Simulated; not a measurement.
CuI (zinc blende, space group No. 216), plane-wave PAW PBE, all energies at zero smearing, with the estimated change up to a 700 eV cutoff added, with one set of potentials and settings (totals compare only within such a set). Cell of 2 atoms (1 Cu, 1 I): -14138.371 eV.

```csv
element,reference phase,E (eV/atom)
Cu,"Fm-3m, 1 atoms in the cell",-6625.1757
I,"Cmce, 4 atoms in the cell",-7512.9095
```

Formation energy per atom, worked out: (-14138.371 − 1×(-6625.1757) − 1×(-7512.9095))/2 = -0.143 eV/atom (-14 kJ per mol of atoms), at 0 K, without zero-point energy or fitted corrections.

Measured, for comparison: ΔH_f (eV/atom) -0.35 [room temperature; 298 K; as given in Amanda Wang, Ryan Kingsbury, Matthew McDermott et al., Scientific Reports (2021), doi:10.1038/s41598-021-94550-5] against -0.14. The calculation is for a static lattice.

Space group F-43m (zinc blende). Symmetry was held in the PBE relaxation; phonons on a q-mesh show no instability. The run is not spin-polarised. The references are the lowest solids computed at this level, not always the standard phases. Spin–orbit coupling is left out wherever it is not named.

Potentials: the later of the program's two PAW sets.
